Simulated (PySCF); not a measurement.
**BCl₂ radical: fields and orbitals**

For BCl₂ radical, the scripts below measure its response to a uniform field, analyse its density (charges, bond critical points, surface potential) and see where an electron leaves and enters.

Computed with PySCF 2.14.0. Level: levels as typed in each script, gas phase, geometry from GFN2-xTB.

1 further run of the same task is left out (it didn't finish).

## Step 1: Starting geometry

SMILES `Cl[B]Cl`, 3 atoms, charge 0, spin multiplicity 2.

Bond lengths: Cl1–B2 1.696 Å, B2–Cl3 1.696 Å. Angles: Cl1–B2–Cl3 122.2°.

As a file:

```xyz
3
charge 0, multiplicity 2
Cl    1.4845   -0.1050    0.0000
B     0.0000    0.7142    0.0000
Cl   -1.4845   -0.1050    0.0000
```

## Step 2: Response to an electric field (TPSS/aug-cc-pvdz)

Contents of input.py:

```python
import numpy as np
from pyscf import gto, scf, dft
from pyscf.scf import atom_ks, atom_hf
from scipy.linalg import block_diag

def solve(mol, dm0=None, hcore=None):
    mf = (dft.UKS if mol.spin else dft.RKS)(mol, xc='tpss')
    mf.grids.level = 3
    mf = mf.density_fit(auxbasis='def2-universal-jkfit')
    mf.conv_tol, mf.max_cycle = 1e-8, 80
    if hcore is not None:
        mf.get_hcore = lambda *args: hcore
    mf.kernel(dm0)
    if not mf.converged:
        mf = mf.newton().run(mf.mo_coeff, mf.mo_occ, max_cycle=30)
    assert mf.converged, 'SCF not converged'
    return mf

mol = gto.M(atom='''
Cl     1.48450    -0.10503     0.00000
B     -0.00001     0.71418     0.00000
Cl    -1.48450    -0.10503     0.00000
''', basis='aug-cc-pvdz', charge=0, spin=1, verbose=4)
field = np.array([-0.0, -0.0, -0.005])  # atomic units
mol.set_common_orig(mol.atom_charges() @ mol.atom_coords() / mol.atom_charges().sum())
mf = solve(mol)
out = dict(dm0=mf.make_rdm1(), d0=mf.dip_moment(unit='AU'), e0=mf.e_tot)
for name, sign in (('p', 1), ('m', -1)):
    h = mf.get_hcore() + sign * np.einsum('x,xij->ij', field, mol.intor('int1e_r'))
    mi = solve(mol, mf.make_rdm1(), h)
    out.update({'dm' + name: mi.make_rdm1(), 'd' + name: mi.dip_moment(unit='AU'), 'e' + name: mi.e_tot})
# spherically averaged free atoms, for the promolecule
atm = atom_ks.get_atm_nrks(mol, xc='tpss')
pro = block_diag(*[(atm[a[0]][2] * atm[a[0]][3]) @ atm[a[0]][2].T for a in mol._atom])
np.savez('result.npz', pro=pro, **out)
```

Started as:

```
$ OMP_NUM_THREADS=1 python input.py
```

Standard output:

```text
[ENV] PYSCF_TMPDIR <dir>
[ENV] PYSCF_MAX_MEMORY 1650
[INPUT] verbose = 4
[INPUT] num. atoms = 3
[INPUT] num. electrons = 39
[INPUT] charge = 0
[INPUT] spin (= nelec alpha-beta = 2S) = 1
[INPUT] symmetry False subgroup None
[INPUT] Mole.unit = angstrom
[INPUT] Symbol           X                Y                Z      unit          X                Y                Z       unit  Magmom
[INPUT]  1 Cl     1.484500000000  -0.105030000000   0.000000000000 AA    2.805298431917  -0.198477934863   0.000000000000 Bohr   0.0
[INPUT]  2 B     -0.000010000000   0.714180000000   0.000000000000 AA   -0.000018897261   1.349604603642   0.000000000000 Bohr   0.0
[INPUT]  3 Cl    -1.484500000000  -0.105030000000   0.000000000000 AA   -2.805298431917  -0.198477934863   0.000000000000 Bohr   0.0

nuclear repulsion = 104.566686707555
number of shells = 24
number of NR pGTOs = 135
number of NR cGTOs = 77
basis = aug-cc-pvdz
ecp = {}

******** <class 'pyscf.df.df_jk.DFUKS'> ********
method = DFUKS
initial guess = minao
damping factor = 0
level_shift factor = 0
DIIS = <class 'pyscf.scf.diis.CDIIS'>
diis_start_cycle = 1
diis_space = 8
diis_damp = 0
SCF conv_tol = 1e-08
SCF conv_tol_grad = None
SCF max_cycles = 80
direct_scf = False
number electrons alpha = 20  beta = 19
XC library pyscf.dft.libxc version 7.0.0
    S. Lehtola, C. Steigemann, M. J.T. Oliveira, and M. A.L. Marques.,  SoftwareX 7, 1–5 (2018)
XC functionals = tpss
    J. Tao, J. P. Perdew, V. N. Staroverov, and G. E. Scuseria.,  Phys. Rev. Lett. 91, 146401 (2003)
    J. P. Perdew, J. Tao, V. N. Staroverov, and G. E. Scuseria.,  J. Chem. Phys. 120, 6898 (2004)
    J. Tao, J. P. Perdew, V. N. Staroverov, and G. E. Scuseria.,  Phys. Rev. Lett. 91, 146401 (2003)
    J. P. Perdew, J. Tao, V. N. Staroverov, and G. E. Scuseria.,  J. Chem. Phys. 120, 6898 (2004)
radial grids:
    Treutler-Ahlrichs [JCP 102, 346 (1995); DOI:10.1063/1.469408] (M4) radial grids

becke partition: Becke, JCP 88, 2547 (1988); DOI:10.1063/1.454033
pruning grids: <function nwchem_prune at 0x7f340805f740>
grids dens level: 3
symmetrized grids: False
atomic radii adjust function: <function treutler_atomic_radii_adjust at 0x7f340805fce0>
small_rho_cutoff = 0
Set gradient conv threshold to 0.0001
tot grids = 51808
init E= -945.66441492903
[... the frontier-level lines of each cycle are left out ...]


cycle= 1 E= -945.301637645864  delta_E= 0.363  |g|= 0.123  |ddm|= 1.31
cycle= 2 E= -945.298165524265  delta_E= 0.00347  |g|= 0.153  |ddm|= 0.282
cycle= 3 E= -945.310916352986  delta_E= -0.0128  |g|= 0.0424  |ddm|= 0.163
cycle= 4 E= -945.312038799265  delta_E= -0.00112  |g|= 0.00898  |ddm|= 0.0419
cycle= 5 E= -945.312094859783  delta_E= -5.61e-05  |g|= 0.00111  |ddm|= 0.0105
cycle= 6 E= -945.312095659224  delta_E= -7.99e-07  |g|= 0.000714  |ddm|= 0.0019
cycle= 7 E= -945.312096019281  delta_E= -3.6e-07  |g|= 9.18e-05  |ddm|= 0.000669
cycle= 8 E= -945.312096030557  delta_E= -1.13e-08  |g|= 1.69e-05  |ddm|= 0.000209
cycle= 9 E= -945.312096030865  delta_E= -3.08e-10  |g|= 3.17e-06  |ddm|= 3.58e-05
Extra cycle  E= -945.312096030871  delta_E= -5.91e-12  |g|= 2.39e-06  |ddm|= 8.45e-06
converged SCF energy = -945.312096030871  <S^2> = 0.75344713  2S+1 = 2.0034442
Dipole moment(X, Y, Z, A.U.): -0.00004, -0.12462,  0.00000

******** <class 'pyscf.df.df_jk.DFUKS'> ********
method = DFUKS
initial guess = minao
damping factor = 0
level_shift factor = 0
DIIS = <class 'pyscf.scf.diis.CDIIS'>
diis_start_cycle = 1
diis_space = 8
diis_damp = 0
SCF conv_tol = 1e-08
SCF conv_tol_grad = None
SCF max_cycles = 80
direct_scf = False
number electrons alpha = 20  beta = 19
XC library pyscf.dft.libxc version 7.0.0
    S. Lehtola, C. Steigemann, M. J.T. Oliveira, and M. A.L. Marques.,  SoftwareX 7, 1–5 (2018)
XC functionals = tpss
    J. Tao, J. P. Perdew, V. N. Staroverov, and G. E. Scuseria.,  Phys. Rev. Lett. 91, 146401 (2003)
    J. P. Perdew, J. Tao, V. N. Staroverov, and G. E. Scuseria.,  J. Chem. Phys. 120, 6898 (2004)
    J. Tao, J. P. Perdew, V. N. Staroverov, and G. E. Scuseria.,  Phys. Rev. Lett. 91, 146401 (2003)
    J. P. Perdew, J. Tao, V. N. Staroverov, and G. E. Scuseria.,  J. Chem. Phys. 120, 6898 (2004)
radial grids:
    Treutler-Ahlrichs [JCP 102, 346 (1995); DOI:10.1063/1.469408] (M4) radial grids

becke partition: Becke, JCP 88, 2547 (1988); DOI:10.1063/1.454033
pruning grids: <function nwchem_prune at 0x7f340805f740>
grids dens level: 3
symmetrized grids: False
atomic radii adjust function: <function treutler_atomic_radii_adjust at 0x7f340805fce0>
small_rho_cutoff = 0
Overwritten attributes  get_hcore  of <class 'pyscf.df.df_jk.DFUKS'>
Set gradient conv threshold to 0.0001
tot grids = 51808
init E= -945.312096030871
cycle= 1 E= -945.312178045617  delta_E= -8.2e-05  |g|= 0.0221  |ddm|= 0.057
cycle= 2 E= -945.312045862535  delta_E= 0.000132  |g|= 0.0266  |ddm|= 0.0447
cycle= 3 E= -945.312517676819  delta_E= -0.000472  |g|= 0.000351  |ddm|= 0.023
cycle= 4 E= -945.312517810019  delta_E= -1.33e-07  |g|= 9.55e-05  |ddm|= 0.000866
cycle= 5 E= -945.312517813112  delta_E= -3.09e-09  |g|= 7.35e-05  |ddm|= 0.00014
Extra cycle  E= -945.312517804834  delta_E= 8.28e-09  |g|= 0.000137  |ddm|= 0.000181
converged SCF energy = -945.312517804834  <S^2> = 0.75345144  2S+1 = 2.0034485
Dipole moment(X, Y, Z, A.U.): -0.00004, -0.12558, -0.16874

******** <class 'pyscf.df.df_jk.DFUKS'> ********
method = DFUKS
initial guess = minao
damping factor = 0
level_shift factor = 0
DIIS = <class 'pyscf.scf.diis.CDIIS'>
diis_start_cycle = 1
diis_space = 8
diis_damp = 0
SCF conv_tol = 1e-08
SCF conv_tol_grad = None
SCF max_cycles = 80
direct_scf = False
number electrons alpha = 20  beta = 19
XC library pyscf.dft.libxc version 7.0.0
    S. Lehtola, C. Steigemann, M. J.T. Oliveira, and M. A.L. Marques.,  SoftwareX 7, 1–5 (2018)
XC functionals = tpss
    J. Tao, J. P. Perdew, V. N. Staroverov, and G. E. Scuseria.,  Phys. Rev. Lett. 91, 146401 (2003)
    J. P. Perdew, J. Tao, V. N. Staroverov, and G. E. Scuseria.,  J. Chem. Phys. 120, 6898 (2004)
    J. Tao, J. P. Perdew, V. N. Staroverov, and G. E. Scuseria.,  Phys. Rev. Lett. 91, 146401 (2003)
    J. P. Perdew, J. Tao, V. N. Staroverov, and G. E. Scuseria.,  J. Chem. Phys. 120, 6898 (2004)
radial grids:
    Treutler-Ahlrichs [JCP 102, 346 (1995); DOI:10.1063/1.469408] (M4) radial grids

becke partition: Becke, JCP 88, 2547 (1988); DOI:10.1063/1.454033
pruning grids: <function nwchem_prune at 0x7f340805f740>
grids dens level: 3
symmetrized grids: False
atomic radii adjust function: <function treutler_atomic_radii_adjust at 0x7f340805fce0>
small_rho_cutoff = 0
Set gradient conv threshold to 0.0001
tot grids = 51808
init E= -945.312096030871
cycle= 1 E= -945.312178045617  delta_E= -8.2e-05  |g|= 0.0221  |ddm|= 0.057
cycle= 2 E= -945.312045862533  delta_E= 0.000132  |g|= 0.0266  |ddm|= 0.0447
cycle= 3 E= -945.312517676819  delta_E= -0.000472  |g|= 0.000351  |ddm|= 0.023
cycle= 4 E= -945.312517810017  delta_E= -1.33e-07  |g|= 9.55e-05  |ddm|= 0.000866
cycle= 5 E= -945.312517813115  delta_E= -3.1e-09  |g|= 7.35e-05  |ddm|= 0.00014
Extra cycle  E= -945.312517804836  delta_E= 8.28e-09  |g|= 0.000137  |ddm|= 0.000181
converged SCF energy = -945.312517804836  <S^2> = 0.75345144  2S+1 = 2.0034485
Dipole moment(X, Y, Z, A.U.): -0.00004, -0.12558,  0.16874
Spherically averaged atomic KS for {'B', 'Cl'}

******** <class 'pyscf.scf.atom_ks.AtomSphAverageRKS'> ********
method = AtomSphAverageRKS
initial guess = vsap
damping factor = 0
level_shift factor = 0
diis_start_cycle = 1
diis_space = 12
SCF conv_tol = 1e-09
SCF conv_tol_grad = None
SCF max_cycles = 50
direct_scf = True
direct_scf_tol = 1e-13
XC library pyscf.dft.libxc version 7.0.0
    S. Lehtola, C. Steigemann, M. J.T. Oliveira, and M. A.L. Marques.,  SoftwareX 7, 1–5 (2018)
XC functionals = tpss
    J. Tao, J. P. Perdew, V. N. Staroverov, and G. E. Scuseria.,  Phys. Rev. Lett. 91, 146401 (2003)
    J. P. Perdew, J. Tao, V. N. Staroverov, and G. E. Scuseria.,  J. Chem. Phys. 120, 6898 (2004)
    J. Tao, J. P. Perdew, V. N. Staroverov, and G. E. Scuseria.,  Phys. Rev. Lett. 91, 146401 (2003)
    J. P. Perdew, J. Tao, V. N. Staroverov, and G. E. Scuseria.,  J. Chem. Phys. 120, 6898 (2004)
radial grids:
    Treutler-Ahlrichs [JCP 102, 346 (1995); DOI:10.1063/1.469408] (M4) radial grids

becke partition: Becke, JCP 88, 2547 (1988); DOI:10.1063/1.454033
pruning grids: <function nwchem_prune at 0x7f340805f740>
grids dens level: 3
symmetrized grids: False
atomic radii adjust function: <function treutler_atomic_radii_adjust at 0x7f340805fce0>
User specified grid scheme (100, 434)
small_rho_cutoff = 0
Set gradient conv threshold to 3.16228e-05
tot grids = 23744
init E= -355.578426580217
cycle= 1 E= -355.58000039943  delta_E= -0.00157  |g|=    0  |ddm|= 0.135
cycle= 2 E= -355.580326168597  delta_E= -0.000326  |g|=    0  |ddm|= 0.101
cycle= 3 E= -355.580869137182  delta_E= -0.000543  |g|=    0  |ddm|= 0.05
cycle= 4 E= -355.580872857411  delta_E= -3.72e-06  |g|=    0  |ddm|= 0.0106
cycle= 5 E= -355.580878850452  delta_E= -5.99e-06  |g|=    0  |ddm|= 0.00529
cycle= 6 E= -355.580878892446  delta_E= -4.2e-08  |g|=    0  |ddm|= 0.00112
cycle= 7 E= -355.58087895985  delta_E= -6.74e-08  |g|=    0  |ddm|= 0.000561
cycle= 8 E= -355.580878960324  delta_E= -4.74e-10  |g|=    0  |ddm|= 0.000119
Extra cycle  E= -355.580878960618  delta_E= -2.93e-10  |g|=    0  |ddm|= 9.38e-05
Atomic HF for atom  Cl  converged. SCF energy = -355.580878960618

******** <class 'pyscf.scf.atom_ks.AtomSphAverageRKS'> ********
method = AtomSphAverageRKS
initial guess = vsap
damping factor = 0
level_shift factor = 0
diis_start_cycle = 1
diis_space = 12
SCF conv_tol = 1e-09
SCF conv_tol_grad = None
SCF max_cycles = 50
direct_scf = True
direct_scf_tol = 1e-13
XC library pyscf.dft.libxc version 7.0.0
    S. Lehtola, C. Steigemann, M. J.T. Oliveira, and M. A.L. Marques.,  SoftwareX 7, 1–5 (2018)
XC functionals = tpss
    J. Tao, J. P. Perdew, V. N. Staroverov, and G. E. Scuseria.,  Phys. Rev. Lett. 91, 146401 (2003)
    J. P. Perdew, J. Tao, V. N. Staroverov, and G. E. Scuseria.,  J. Chem. Phys. 120, 6898 (2004)
    J. Tao, J. P. Perdew, V. N. Staroverov, and G. E. Scuseria.,  Phys. Rev. Lett. 91, 146401 (2003)
    J. P. Perdew, J. Tao, V. N. Staroverov, and G. E. Scuseria.,  J. Chem. Phys. 120, 6898 (2004)
radial grids:
    Treutler-Ahlrichs [JCP 102, 346 (1995); DOI:10.1063/1.469408] (M4) radial grids

becke partition: Becke, JCP 88, 2547 (1988); DOI:10.1063/1.454033
pruning grids: <function nwchem_prune at 0x7f340805f740>
grids dens level: 3
symmetrized grids: False
atomic radii adjust function: <function treutler_atomic_radii_adjust at 0x7f340805fce0>
User specified grid scheme (100, 434)
small_rho_cutoff = 0
Set gradient conv threshold to 3.16228e-05
tot grids = 24752
init E= 79.9271220022673
cycle= 1 E= 79.9264297202235  delta_E= -0.000692  |g|=    0  |ddm|= 0.0659
cycle= 2 E= 79.9264290107414  delta_E= -7.09e-07  |g|=    0  |ddm|= 0.00252
cycle= 3 E= 79.926428871814  delta_E= -1.39e-07  |g|=    0  |ddm|= 0.00123
cycle= 4 E= 79.9264288399639  delta_E= -3.19e-08  |g|=    0  |ddm|= 0.00058
cycle= 5 E= 79.9264288326581  delta_E= -7.31e-09  |g|=    0  |ddm|= 0.000278
cycle= 6 E= 79.9264288305428  delta_E= -2.12e-09  |g|=    0  |ddm|= 7.51e-05
cycle= 7 E= 79.9264288305845  delta_E= 4.17e-11  |g|=    0  |ddm|= 3.45e-05
Extra cycle  E= 79.926428830506  delta_E= -7.85e-11  |g|=    0  |ddm|= 2.88e-05
Atomic HF for atom  B  converged. SCF energy = 79.926428830506
```

It took 17 s on 1 thread of Intel Xeon Platinum 8488C (Sapphire Rapids), shared host; peak memory 0.32 GiB.

The free atoms at the end serve only for the promolecule density; their printed energies are not used.

## Step 3: Post-processing

Change of the density in a field of 0.26 V/Å.

The induced dipole is 0.43 D (along the field); α along this axis, from the fields in both directions, is 34 bohr³ (5.0 Å³).

[end of part 1 of 3]
